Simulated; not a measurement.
# C₂H₃FOS: a few dozen steps of dynamics

Aim: follow C₂H₃FOS for 30 steps with a Langevin thermostat (700 K) and see how far bonds stretch and how energy moves between motion and potential.

Method: PBE/6-31G*; program: unnamed code, Gaussian basis.

### 1 The relaxed structure

An earlier PBE0-D4 in a triple-zeta def2 set relaxation fixed the geometry.

8 atoms, charge 0, spin multiplicity 1.

Atoms are counted from 1 here; the program's logs count them from 0.

Bond lengths: F1–C2 1.353 Å, C2–S3 1.777 Å, C2–C4 1.452 Å, C2–O5 1.375 Å, S3–H6 1.344 Å, C4–O5 1.439 Å, C4–H7 1.086 Å, C4–H8 1.086 Å. Angles: F1–C2–S3 112.9°, F1–C2–C4 118.2°, F1–C2–O5 113.4°, S3–C2–C4 121.6°, S3–C2–O5 120.1°, C4–C2–O5 61.1°, C2–S3–H6 94.7°, C2–C4–O5 56.8°, C2–C4–H7 117.7°, C2–C4–H8 120.4°, O5–C4–H7 114.7°, O5–C4–H8 115.2°, H7–C4–H8 117.3°, C2–O5–C4 62.1°.

### 2 The run

Input file in.yaml:

```yaml
crystal:
  periodic: [false, false, false]
  atoms:
    - {symbol: F, position_ang: [-0.740350, -0.454490, -1.445194]}
    - {symbol: C, position_ang: [-0.208808, 0.042433, -0.305065]}
    - {symbol: S, position_ang: [-0.082609, 1.815053, -0.315911]}
    - {symbol: C, position_ang: [0.734589, -0.782365, 0.428862]}
    - {symbol: O, position_ang: [-0.637750, -0.610631, 0.826105]}
    - {symbol: H, position_ang: [-1.410438, 2.020555, -0.355969]}
    - {symbol: H, position_ang: [0.969995, -1.762199, 0.024904]}
    - {symbol: H, position_ang: [1.467572, -0.325456, 1.086668]}
basis:
  gaussian: {orbitals: "6-31G*"}
magnetization: {spin_polarized: true, initial_magnetization: 0}
hamiltonian: {xc: {name: PBE}}
md: {timestep: 1 fs, n_steps: 30, ensemble: nvt_langevin, temperature: 700, initial_velocities: maxwell_boltzmann, friction: 0.01, seed: 505}
```

The run is started by

```console
dft run in.yaml --threads 2 --pin off --events-out ev --progress --plain --max-ram 4352MiB
```

The program printed:

```text
Functional definition: PBE
  name "PBE"
  cite "Perdew, Burke & Ernzerhof, Phys. Rev. Lett. 77, 3865 (1996) doi:10.1103/PhysRevLett.77.3865"
  parent pbe
  parameter kappa = 0.804
  parameter beta = 0.06672455060314922
  exchange = pbe_x(kappa = kappa, mu = beta*pi^2/3)
  correlation = pbe_c(beta = beta)
935 factors; their error is unknown
mean field evaluation 1: about -17704.6065 eV, gradient 2.9e1 eV
mean field evaluation 2: about -17698.4948 eV, gradient 4.9e1 eV
mean field evaluation 4: about -17708.0713 eV, gradient 2.8e0 eV
mean field evaluation 8: about -17708.0996 eV, gradient 1.1e-1 eV
mean field evaluation 16: about -17708.0254 eV, gradient 3.7e-4 eV
mean field -17708.02536315 eV, -650.7579291649 hartree, gradient 2.1e-5 eV, S^2 0.000000; 0 other end points of the search recorded, 0 dependent functions left out
the calculation of the forces begins
reference -17708.02538494 eV, -650.7579299660 hartree; 24, 24 occupied and 61, 61 virtual orbitals, 935 factors
md step     0: t =     0.00 fs  T =   612.5 K  F+E_penalty+E_count = -17708.02536315 eV  E_kin = 0.633374 eV  (30 SCF iters)
these checks for a lower state are left out or cut short: starts, cluster_reference, orbital_swaps, neighbouring_geometries, increment
935 factors; their error is unknown
mean field -17708.01175447 eV, -650.7574290554 hartree, gradient 2.5e-5 eV, S^2 0.000000; 0 other end points of the search recorded, 0 dependent functions left out
the calculation of the forces begins
reference -17708.01177623 eV, -650.7574298548 hartree; 24, 24 occupied and 61, 61 virtual orbitals, 935 factors
md step     1: t =     1.00 fs  T =   667.4 K  F+E_penalty+E_count = -17708.01175447 eV  E_kin = 0.690120 eV  (31 SCF iters)
these checks for a lower state are left out or cut short: starts, cluster_reference, orbital_swaps, neighbouring_geometries, increment
935 factors; their error is unknown
mean field evaluation 32: about -17707.9719 eV, gradient 2.5e-5 eV
mean field -17707.97191382 eV, -650.7559649385 hartree, gradient 2.5e-5 eV, S^2 0.000000; 0 other end points of the search recorded, 0 dependent functions left out
the calculation of the forces begins
reference -17707.97193559 eV, -650.7559657383 hartree; 24, 24 occupied and 61, 61 virtual orbitals, 935 factors
md step     2: t =     2.00 fs  T =   682.2 K  F+E_penalty+E_count = -17707.97191382 eV  E_kin = 0.705498 eV  (32 SCF iters)
[... from here on, the SCF cycles and remarks between the steps are left out ...]
md step     3: t =     3.00 fs  T =   624.4 K  F+E_penalty+E_count = -17707.92035686 eV  E_kin = 0.645692 eV  (32 SCF iters)
md step     4: t =     4.00 fs  T =   589.6 K  F+E_penalty+E_count = -17707.85250445 eV  E_kin = 0.609650 eV  (33 SCF iters)
md step     5: t =     5.00 fs  T =   532.3 K  F+E_penalty+E_count = -17707.76594104 eV  E_kin = 0.550480 eV  (33 SCF iters)
md step     6: t =     6.00 fs  T =   491.8 K  F+E_penalty+E_count = -17707.68009136 eV  E_kin = 0.508553 eV  (33 SCF iters)
md step     7: t =     7.00 fs  T =   418.6 K  F+E_penalty+E_count = -17707.61908577 eV  E_kin = 0.432834 eV  (33 SCF iters)
md step     8: t =     8.00 fs  T =   428.9 K  F+E_penalty+E_count = -17707.60447964 eV  E_kin = 0.443563 eV  (33 SCF iters)
md step     9: t =     9.00 fs  T =   457.9 K  F+E_penalty+E_count = -17707.63111823 eV  E_kin = 0.473550 eV  (33 SCF iters)
md step    10: t =    10.00 fs  T =   464.6 K  F+E_penalty+E_count = -17707.67451763 eV  E_kin = 0.480416 eV  (34 SCF iters)
md step    11: t =    11.00 fs  T =   478.4 K  F+E_penalty+E_count = -17707.71926573 eV  E_kin = 0.494753 eV  (34 SCF iters)
md step    12: t =    12.00 fs  T =   521.2 K  F+E_penalty+E_count = -17707.76367876 eV  E_kin = 0.538959 eV  (34 SCF iters)
md step    13: t =    13.00 fs  T =   618.5 K  F+E_penalty+E_count = -17707.81050979 eV  E_kin = 0.639604 eV  (34 SCF iters)
md step    14: t =    14.00 fs  T =   648.2 K  F+E_penalty+E_count = -17707.84116444 eV  E_kin = 0.670241 eV  (34 SCF iters)
md step    15: t =    15.00 fs  T =   692.2 K  F+E_penalty+E_count = -17707.83802922 eV  E_kin = 0.715766 eV  (32 SCF iters)
md step    16: t =    16.00 fs  T =   615.0 K  F+E_penalty+E_count = -17707.79816578 eV  E_kin = 0.635984 eV  (32 SCF iters)
md step    17: t =    17.00 fs  T =   471.7 K  F+E_penalty+E_count = -17707.74098462 eV  E_kin = 0.487757 eV  (32 SCF iters)
md step    18: t =    18.00 fs  T =   385.5 K  F+E_penalty+E_count = -17707.67653728 eV  E_kin = 0.398680 eV  (33 SCF iters)
md step    19: t =    19.00 fs  T =   328.1 K  F+E_penalty+E_count = -17707.60824781 eV  E_kin = 0.339298 eV  (34 SCF iters)
md step    20: t =    20.00 fs  T =   291.0 K  F+E_penalty+E_count = -17707.53776915 eV  E_kin = 0.300926 eV  (33 SCF iters)
md step    21: t =    21.00 fs  T =   232.8 K  F+E_penalty+E_count = -17707.48331263 eV  E_kin = 0.240696 eV  (33 SCF iters)
md step    22: t =    22.00 fs  T =   240.0 K  F+E_penalty+E_count = -17707.46913936 eV  E_kin = 0.248199 eV  (34 SCF iters)
md step    23: t =    23.00 fs  T =   340.5 K  F+E_penalty+E_count = -17707.49445649 eV  E_kin = 0.352155 eV  (33 SCF iters)
md step    24: t =    24.00 fs  T =   416.4 K  F+E_penalty+E_count = -17707.53188642 eV  E_kin = 0.430636 eV  (32 SCF iters)
md step    25: t =    25.00 fs  T =   491.4 K  F+E_penalty+E_count = -17707.55802208 eV  E_kin = 0.508190 eV  (33 SCF iters)
md step    26: t =    26.00 fs  T =   493.3 K  F+E_penalty+E_count = -17707.57163737 eV  E_kin = 0.510102 eV  (33 SCF iters)
md step    27: t =    27.00 fs  T =   575.1 K  F+E_penalty+E_count = -17707.58047324 eV  E_kin = 0.594680 eV  (32 SCF iters)
md step    28: t =    28.00 fs  T =   599.3 K  F+E_penalty+E_count = -17707.58726709 eV  E_kin = 0.619713 eV  (34 SCF iters)
md step    29: t =    29.00 fs  T =   561.2 K  F+E_penalty+E_count = -17707.57561565 eV  E_kin = 0.580304 eV  (34 SCF iters)
these checks for a lower state are left out or cut short: starts, cluster_reference, orbital_swaps, neighbouring_geometries, increment
935 factors; their error is unknown
mean field -17707.52756083 eV, -650.7396352672 hartree, gradient 1.1e-5 eV, S^2 0.000000; 0 other end points of the search recorded, 0 dependent functions left out
the calculation of the forces begins
reference -17707.52758277 eV, -650.7396360733 hartree; 24, 24 occupied and 61, 61 virtual orbitals, 935 factors
935 factors; their error is unknown
mean field evaluation 256: about -17707.5208 eV, gradient 4.6e0 eV
mean field -17707.52756083 eV, -650.7396352672 hartree, gradient 2.4e-5 eV, S^2 0.000000; 1 other end points of the search recorded, 0 dependent functions left out
the calculation of the forces begins
reference -17707.52758277 eV, -650.7396360733 hartree; 24, 24 occupied and 61, 61 virtual orbitals, 935 factors
md step    30: t =    30.00 fs  T =   529.7 K  F+E_penalty+E_count = -17707.52756083 eV  E_kin = 0.547782 eV  (33 SCF iters)
Total energy: -17707.52758277 eV, -650.7396360733 hartree
Atom 0 at    -0.758652    -0.531253    -1.598401 Å, force    -0.791523    -0.002903    -2.142019 eV/Å
Atom 1 at    -0.282166    -0.023559    -0.506745 Å, force     2.298247     0.457102     4.470020 eV/Å
Atom 2 at    -0.113965     1.926639    -0.211939 Å, force    -1.088197    -1.927528    -0.566351 eV/Å
Atom 3 at     0.699189    -0.834920     0.344583 Å, force    -0.887119     0.676165    -0.822571 eV/Å
Atom 4 at    -0.752946    -0.675377     0.675026 Å, force     1.033380     0.524926    -0.534501 eV/Å
Atom 5 at    -1.348507     1.822209     0.388689 Å, force     0.363720     0.457518    -0.111832 eV/Å
Atom 6 at     0.927709    -1.846390    -0.021467 Å, force     0.027465     0.029933     0.104852 eV/Å
Atom 7 at     1.484876    -0.352576     0.994290 Å, force    -0.955974    -0.215212    -0.397598 eV/Å
Dipole moment:     0.188448    -0.114588     0.039083 e Å
```

It took 65 s on 2 threads of Arm Neoverse V2, shared host.

### 3 Frames and traces

One row in 2; energies are counted from the first frame:

```
time (fs)  T (K)  potential (meV)  C2–S3 (Å)
      0.0    612              0.0      1.777
      2.0    682             53.4      1.781
      4.0    590            172.9      1.791
      6.0    492            345.3      1.811
      8.0    429            420.9      1.835
     10.0    465            350.8      1.859
     12.0    521            261.7      1.882
     14.0    648            184.2      1.905
     16.0    615            227.2      1.933
     18.0    386            348.8      1.958
     20.0    291            487.6      1.974
     22.0    240            556.2      1.984
     24.0    416            493.5      1.989
     26.0    493            453.7      1.992
     28.0    599            438.1      1.989
     30.0    530            497.8      1.980
```

Positions (Å) and forces (eV/Å) at 30.0 fs:

```xyz
8

F    -0.759   -0.531   -1.598   -0.792   -0.003   -2.142
C    -0.282   -0.024   -0.507    2.298    0.457    4.470
S    -0.114    1.927   -0.212   -1.088   -1.928   -0.566
C     0.699   -0.835    0.345   -0.887    0.676   -0.823
O    -0.753   -0.675    0.675    1.033    0.525   -0.535
H    -1.349    1.822    0.389    0.364    0.458   -0.112
H     0.928   -1.846   -0.021    0.027    0.030    0.105
H     1.485   -0.353    0.994   -0.956   -0.215   -0.398
```

### 4 What came out

| quantity | value |
| --- | --- |
| length | 30 steps of 1.0 fs |
| temperature, first and last frame | 612, 530 K |
| temperature, second half | mean 454 K, from 233 to 692 K |
| swing of the potential | 556 meV |
| range of C2–S3 | 1.777 to 1.992 Å |

What this shows: The temperature starts at 612 K and ranges from 233 to 692 K; in so small a system it swings widely. The first value differs from the one set because the log counts other degrees of freedom than the draw of velocities did. C2–S3 swings most, by 0.21 Å; no bond breaks. A run of 30 fs gives no averages.
